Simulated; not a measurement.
**SiH4O (triplet): correlated methods under varied settings at distance Si1–H5 along a hydrogen transfer = 1.485 Å**

Aim: run SiH4O (triplet) at one geometry under a spread of methods and options, and see what each costs and gives.

Computed with an electronic-structure code, Gaussian basis. Level: the settings change from run to run.

10 further runs of the same task are left out: 1 for a mislabelled method, 9 that didn't finish.

## 1. The geometry

The geometry derives from fragments relaxed apart (PBE0/def2-TZVP) and kept rigid, so it is no stationary point. A hydrogen atom is moved between rigid fragments.

6 atoms, charge 0, spin multiplicity 3.

Atoms are counted from 1 here; the program's logs count them from 0.

Bond lengths: Si1–H2 1.485 Å, Si1–H3 1.485 Å, Si1–H4 1.485 Å, Si1–H5 1.485 Å. Angles: H2–Si1–H3 109.5°, H2–Si1–H4 109.5°, H2–Si1–H5 109.5°, H3–Si1–H4 109.5°, H3–Si1–H5 109.5°, H4–Si1–H5 109.5°.

## 2. MP2 on UHF/6-31G*

Contents of in.yaml:

```yaml
crystal:
  periodic: [false, false, false]
  atoms:
    - {symbol: Si, position_ang: [-0.943671, 0.000000, 0.000000]}
    - {symbol: H, position_ang: [-1.438543, 1.399708, 0.000000]}
    - {symbol: H, position_ang: [-1.438542, -0.699854, 1.212183]}
    - {symbol: H, position_ang: [-1.438543, -0.699854, -1.212183]}
    - {symbol: H, position_ang: [0.540944, 0.000000, 0.000000]}
    - {symbol: O, position_ang: [1.894329, 0.000000, 0.000000]}
basis:
  gaussian: {orbitals: "6-31G*"}
magnetization: {spin_polarized: true, initial_magnetization: 2}
correlation: {method: mp2, electrons: outside_noble_gas}
```

Run with:

```console
$ dft run in.yaml --threads 1 --pin off --events-out ev --progress --plain --max-ram 2393MiB
```

Output:

```text
Functional definition: HF
  name "HF"
  cite "Fock, Z. Phys. 61, 126 (1930) doi:10.1007/BF01340294"
  parent pbe
  exchange = exact_x
  correlation = 0
418 factors; integrals over basis functions are off by at most 1.0e-3 eV
mean field evaluation 1: about -9956.4449 eV, gradient 1.3e1 eV
mean field evaluation 2: about -9956.4688 eV, gradient 1.3e1 eV
mean field evaluation 4: about -9958.2820 eV, gradient 2.8e0 eV
mean field evaluation 8: about -9958.4675 eV, gradient 2.0e-1 eV
mean field evaluation 16: about -9952.9458 eV, gradient 1.8e1 eV
mean field evaluation 32: about -9958.4651 eV, gradient 5.9e-1 eV
mean field evaluation 64: about -9958.4678 eV, gradient 3.0e-1 eV
mean field -9958.46847032 eV, -365.9669661918 hartree, gradient 2.0e-6 eV, S^2 2.022960; 8 other end points of the search recorded, 0 dependent functions left out
6 core orbitals not correlated: weight in the atoms' cores, before any rotation towards them, 1.000 or more for the frozen orbitals, at most 0.000 for the correlated occupied ones
reference -9958.46847032 eV, -365.9669661918 hartree; 8, 6 occupied and 28, 30 virtual orbitals, 418 factors
second order -5.28839207 eV of doubles, -0.00000000 eV of singles
Total energy: -9963.75686238 eV, -366.1613110156 hartree
```

Wall time 0.69 s (1 thread of Arm Neoverse V2, shared host).

From the report: ⟨S²⟩ of the determinant 2.023 (pure triplet: 2.00).

## 3. MP2 on UHF/def2-mTZVP

in.yaml, as its differences from that of step 2:

```diff
@@ -10,4 +10,5 @@
 basis:
-  gaussian: {orbitals: "6-31G*"}
+  gaussian: {orbitals: def2-mTZVP}
 magnetization: {spin_polarized: true, initial_magnetization: 2}
 correlation: {method: mp2, electrons: outside_noble_gas}
+scf: {lower_state_search: off}
```

Launched as before.

Output:

```text
Functional definition: HF
  name "HF"
  cite "Fock, Z. Phys. 61, 126 (1930) doi:10.1007/BF01340294"
  parent pbe
  exchange = exact_x
  correlation = 0
these checks for a lower state are left out or cut short: stability, starts, cluster_reference, orbital_swaps, neighbouring_geometries, increment
539 factors; integrals over basis functions are off by at most 8.5e-4 eV
mean field evaluation 1: about -9957.4981 eV, gradient 1.3e1 eV
mean field evaluation 2: about -9957.5293 eV, gradient 1.3e1 eV
mean field evaluation 4: about -9959.5645 eV, gradient 3.0e0 eV
mean field evaluation 8: about -9959.7692 eV, gradient 2.3e-1 eV
mean field evaluation 16: about -9959.7706 eV, gradient 1.4e-6 eV
mean field -9959.77057547 eV, -366.0148176736 hartree, gradient 1.4e-6 eV, S^2 2.026842; 0 other end points of the search recorded, 0 dependent functions left out
6 core orbitals not correlated: weight in the atoms' cores, before any rotation towards them, 1.000 or more for the frozen orbitals, at most 0.000 for the correlated occupied ones
reference -9959.77057547 eV, -366.0148176736 hartree; 8, 6 occupied and 44, 46 virtual orbitals, 539 factors
second order -5.85760864 eV of doubles, -0.00000000 eV of singles
Total energy: -9965.62818412 eV, -366.2300808209 hartree
Checks for a lower state left out: stability, starts, cluster_reference, orbital_swaps, neighbouring_geometries, increment
```

Run time: 0.3 s. Hardware: 1 thread of Arm Neoverse V2, shared host.

From the report: ⟨S²⟩ of the determinant 2.027 (pure triplet: 2.00).

## 4. MRCISD+Q(relaxed)(4,4)/STO-3G

in.yaml, as its differences from that of step 3:

```diff
@@ -10,5 +10,5 @@
 basis:
-  gaussian: {orbitals: def2-mTZVP}
-magnetization: {spin_polarized: true, initial_magnetization: 2}
-correlation: {method: mp2, electrons: outside_noble_gas}
-scf: {lower_state_search: off}
+  gaussian: {orbitals: STO-3G}
+magnetization: {spin_polarized: false, initial_magnetization: 2}
+correlation: {method: fic_mrcisd_q_relaxed, electrons: valence, active_space: {window: {electrons: 4, orbitals: 4}, states: [{multiplicity: 3, weights: [1, 1, 0.5]}]}}
+accuracy: high
```

Launched as before.

Output:

```text
Functional definition: HF
  name "HF"
  cite "Fock, Z. Phys. 61, 126 (1930) doi:10.1007/BF01340294"
  parent pbe
  exchange = exact_x
  correlation = 0
297 factors; integrals over basis functions are off by at most 3.0e-8 eV
mean field evaluation 1: about -9838.6771 eV, gradient 1.4e1 eV
mean field evaluation 2: about -9838.7155 eV, gradient 1.4e1 eV
mean field evaluation 4: about -9841.3433 eV, gradient 2.7e0 eV
mean field evaluation 8: about -9841.4938 eV, gradient 1.6e-3 eV
mean field evaluation 16: about -9841.4938 eV, gradient 3.5e-5 eV
mean field evaluation 32: about -9841.4938 eV, gradient 7.6e-7 eV
mean field evaluation 64: about -9841.4938 eV, gradient 3.1e-9 eV
mean field evaluation 96: about -9841.4938 eV, gradient 3.0e-9 eV
mean field evaluation 128: about -9841.1942 eV, gradient 9.1e-1 eV
mean field -9841.49384008 eV, -361.6682278187 hartree, gradient 2.8e-8 eV, S^2 2.000000; 8 other end points of the search recorded, 0 dependent functions left out
reference -9841.49384008 eV, -361.6682278187 hartree; 14, 12 occupied and 4, 6 virtual orbitals, 297 factors
state -9841.49662307 eV, -361.6683300918 hartree
state -9841.49662307 eV, -361.6683300917 hartree
state -9840.92550598 eV, -361.6473419257 hartree
contracted CI cycle   1: correlation 0.00000000 eV, 0.0000000000 hartree, residual 8.73e0 eV
contracted CI cycle   2: correlation -1.94905373 eV, -0.0716264036 hartree, residual 1.59e0 eV
contracted CI cycle   3: correlation -2.00791728 eV, -0.0737895990 hartree, residual 3.80e-1 eV
contracted CI cycle   4: correlation -2.01180633 eV, -0.0739325190 hartree, residual 1.10e-1 eV
contracted CI cycle   5: correlation -2.01214644 eV, -0.0739450177 hartree, residual 2.83e-2 eV
contracted CI cycle   6: correlation -2.01216566 eV, -0.0739457240 hartree, residual 7.11e-3 eV
contracted CI cycle   7: correlation -2.01216696 eV, -0.0739457720 hartree, residual 2.50e-3 eV
contracted CI cycle   8: correlation -2.01216709 eV, -0.0739457767 hartree, residual 6.25e-4 eV
contracted CI cycle   9: correlation -2.01216710 eV, -0.0739457770 hartree, residual 1.76e-4 eV
contracted CI cycle  10: correlation -2.01216710 eV, -0.0739457770 hartree, residual 5.07e-5 eV
contracted CI cycle  11: correlation -2.01216710 eV, -0.0739457770 hartree, residual 1.22e-5 eV
contracted CI cycle  12: correlation -2.01216710 eV, -0.0739457770 hartree, residual 3.61e-6 eV
contracted CI cycle   1: correlation 0.00000000 eV, 0.0000000000 hartree, residual 8.73e0 eV
contracted CI cycle   2: correlation -1.94905373 eV, -0.0716264036 hartree, residual 1.59e0 eV
contracted CI cycle   3: correlation -2.00791728 eV, -0.0737895990 hartree, residual 3.80e-1 eV
contracted CI cycle   4: correlation -2.01180633 eV, -0.0739325190 hartree, residual 1.10e-1 eV
contracted CI cycle   5: correlation -2.01214644 eV, -0.0739450177 hartree, residual 2.83e-2 eV
contracted CI cycle   6: correlation -2.01216566 eV, -0.0739457240 hartree, residual 7.11e-3 eV
contracted CI cycle   7: correlation -2.01216696 eV, -0.0739457720 hartree, residual 2.50e-3 eV
contracted CI cycle   8: correlation -2.01216709 eV, -0.0739457767 hartree, residual 6.25e-4 eV
contracted CI cycle   9: correlation -2.01216710 eV, -0.0739457770 hartree, residual 1.76e-4 eV
contracted CI cycle  10: correlation -2.01216710 eV, -0.0739457770 hartree, residual 5.07e-5 eV
contracted CI cycle  11: correlation -2.01216710 eV, -0.0739457770 hartree, residual 1.22e-5 eV
contracted CI cycle  12: correlation -2.01216710 eV, -0.0739457770 hartree, residual 3.61e-6 eV
state -9841.49662307 eV, -361.6683300918 hartree; corrected -9843.62494048 eV, -361.7465443139 hartree
state -9841.49662307 eV, -361.6683300917 hartree; corrected -9843.62494047 eV, -361.7465443138 hartree
contracted CI cycle   1: correlation 0.00000000 eV, 0.0000000000 hartree, residual 8.55e0 eV
contracted CI cycle   2: correlation -1.79425865 eV, -0.0659377891 hartree, residual 1.75e0 eV
contracted CI cycle   3: correlation -1.85352861 eV, -0.0681159199 hartree, residual 4.91e-1 eV
contracted CI cycle   4: correlation -1.85767081 eV, -0.0682681431 hartree, residual 1.32e-1 eV
contracted CI cycle   5: correlation -1.85801977 eV, -0.0682809672 hartree, residual 3.14e-2 eV
contracted CI cycle   6: correlation -1.85803783 eV, -0.0682816307 hartree, residual 8.22e-3 eV
contracted CI cycle   7: correlation -1.85803897 eV, -0.0682816729 hartree, residual 1.96e-3 eV
contracted CI cycle   8: correlation -1.85803906 eV, -0.0682816759 hartree, residual 5.98e-4 eV
contracted CI cycle   9: correlation -1.85803906 eV, -0.0682816761 hartree, residual 1.67e-4 eV
contracted CI cycle  10: correlation -1.85803906 eV, -0.0682816761 hartree, residual 3.91e-5 eV
contracted CI cycle  11: correlation -1.85803906 eV, -0.0682816761 hartree, residual 7.44e-6 eV
contracted CI cycle  12: correlation -1.85803906 eV, -0.0682816761 hartree, residual 2.17e-6 eV
state -9840.92550598 eV, -361.6473419257 hartree; corrected -9842.87465231 eV, -361.7189717324 hartree
Total energy: -9843.47488284 eV, -361.7410297976 hartree
```

It took 1.1 s on 1 thread of Arm Neoverse V2, shared host.

From the report: 18 determinants; active occupations (of the averaged states) 1.40, 1.40, 1.20, 0.00.

## 5. MP2 on UHF/cc-pVDZ

in.yaml, as its differences from that of step 4:

```diff
@@ -10,5 +10,6 @@
 basis:
-  gaussian: {orbitals: STO-3G}
-magnetization: {spin_polarized: false, initial_magnetization: 2}
-correlation: {method: fic_mrcisd_q_relaxed, electrons: valence, active_space: {window: {electrons: 4, orbitals: 4}, states: [{multiplicity: 3, weights: [1, 1, 0.5]}]}}
-accuracy: high
+  gaussian: {orbitals: cc-pVDZ}
+magnetization: {spin_polarized: true, initial_magnetization: 2}
+correlation: {method: mp2, electrons: all}
+scf: {lower_state_search: off}
+output: {forces: true}
```

Launched as before.

Output:

```text
Functional definition: HF
  name "HF"
  cite "Fock, Z. Phys. 61, 126 (1930) doi:10.1007/BF01340294"
  parent pbe
  exchange = exact_x
  correlation = 0
these checks for a lower state are left out or cut short: starts, cluster_reference, orbital_swaps, neighbouring_geometries, increment
482 factors; integrals over basis functions are off by at most 1.3e-3 eV
mean field evaluation 1: about -9957.1697 eV, gradient 1.3e1 eV
mean field evaluation 2: about -9957.1979 eV, gradient 1.3e1 eV
mean field evaluation 4: about -9959.0026 eV, gradient 2.7e0 eV
mean field evaluation 8: about -9959.1788 eV, gradient 2.1e-1 eV
mean field evaluation 16: about -9959.1799 eV, gradient 1.5e-6 eV
mean field -9959.17991510 eV, -365.9931113053 hartree, gradient 1.5e-6 eV, S^2 2.022211; 0 other end points of the search recorded, 0 dependent functions left out
reference -9959.17991510 eV, -365.9931113053 hartree; 14, 12 occupied and 38, 40 virtual orbitals, 482 factors
second order -6.66799128 eV of doubles, -0.00000000 eV of singles
the calculation of the forces begins
Total energy: -9965.84790638 eV, -366.2381554652 hartree
Atom 0 at    -0.943671     0.000000     0.000000 Å, force    -1.597677     0.043501     0.000000 eV/Å
Atom 1 at    -1.438543     1.399708     0.000000 Å, force     0.030673     0.040139    -0.000000 eV/Å
Atom 2 at    -1.438542    -0.699854     1.212183 Å, force     0.041494    -0.036020     0.041568 eV/Å
Atom 3 at    -1.438543    -0.699854    -1.212183 Å, force     0.041494    -0.036020    -0.041568 eV/Å
Atom 4 at     0.540944     0.000000     0.000000 Å, force     0.335056    -0.001468    -0.000000 eV/Å
Atom 5 at     1.894329     0.000000     0.000000 Å, force     1.148959    -0.010132    -0.000000 eV/Å
Dipole moment:    -0.177533    -0.000942     0.000000 e Å
Checks for a lower state left out: starts, cluster_reference, orbital_swaps, neighbouring_geometries, increment
```

Wall time 0.87 s (1 thread of Arm Neoverse V2, shared host).

From the report: ⟨S²⟩ of the determinant 2.022 (pure triplet: 2.00).

## 6. All runs side by side

| level | correlated | functions | energy (eV) | time |
| --- | --- | --- | --- | --- |
| MP2 on UHF/6-31G* | outside noble gas | 42 | -9963.7569 | 0.69 s |
| MP2 on UHF/def2-mTZVP | outside noble gas | 58 | -9965.6282 | 0.3 s |
| MRCISD+Q(relaxed)(4,4)/STO-3G (mean of several states) | valence | 18 | -9843.4749 | 1.1 s |
| MP2 on UHF/cc-pVDZ | all | 52 | -9965.8479 | 0.87 s |

## 7. Outcome

| quantity | value |
| --- | --- |
| runs | 4 |
| quickest | MP2 on UHF/def2-mTZVP, 0.3 s |
| slowest | MRCISD+Q(relaxed)(4,4)/STO-3G (mean of several states), 1.1 s |

Total energies in different bases, with other cores or another treatment of relativity can't be set against each other. MRCISD+Q(relaxed)(4,4)/STO-3G (mean of several states) took 4 times as long as MP2 on UHF/def2-mTZVP; the jobs differ in more than the method.
